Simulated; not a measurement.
Results of rVV10 (plane waves, PAW) for spinel CdIn2S4.

Settings: plane-wave cutoff 520 eV, 6×6×6 k mesh, Fermi–Dirac smearing 0.01 eV, scalar-relativistic PAW data made under PBE.

A third-order Birch–Murnaghan fit to the energies gives V0 = 24.116 Å³/atom, B0 = 64.3 GPa, B′ = 4.7.

| V (Å³/atom) | P (GPa) |
|---|---|
| 23.149 | ? |
| 23.631 | ? |
| 24.114 | 0.006 |
| 24.596 | -1.210 |
| 25.078 | ? |

**Question.** Estimate the withheld pressures from this fit; the answers are the runs' own values.

**Answer.** 
- 23.149, P (GPa): 2.896
- 23.631, P (GPa): 1.368
- 25.078, P (GPa): -2.294

The formula P = (3/2) B0 (x^(7/3) − x^(5/3)) [1 + (3/4)(B′ − 4)(x^(2/3) − 1)] with x = V0/V meets the computed pressures within 0.01 GPa when these rounded values are put in.

Shape and atoms are relaxed at each volume.

Measured, for comparison: bulk modulus 78 GPa (temperature not stated, no zero-point or thermal correction, high-pressure X-ray diffraction (their note d); as tabulated in Krasnenko and Brik (2014), arXiv:1310.3228); equilibrium volume per atom 22.73 Å³/atom (temperature not stated, no zero-point or thermal correction; as tabulated in Krasnenko and Brik (2014), arXiv:1310.3228). Computed (rounded) less measured: bulk modulus -18 %, equilibrium volume per atom +6.1 %.

Note: the bulk modulus comes from volumes at which shape and atoms were relaxed.

Spin–orbit coupling is not included.

The computed numbers hold no vibrational or temperature effects.
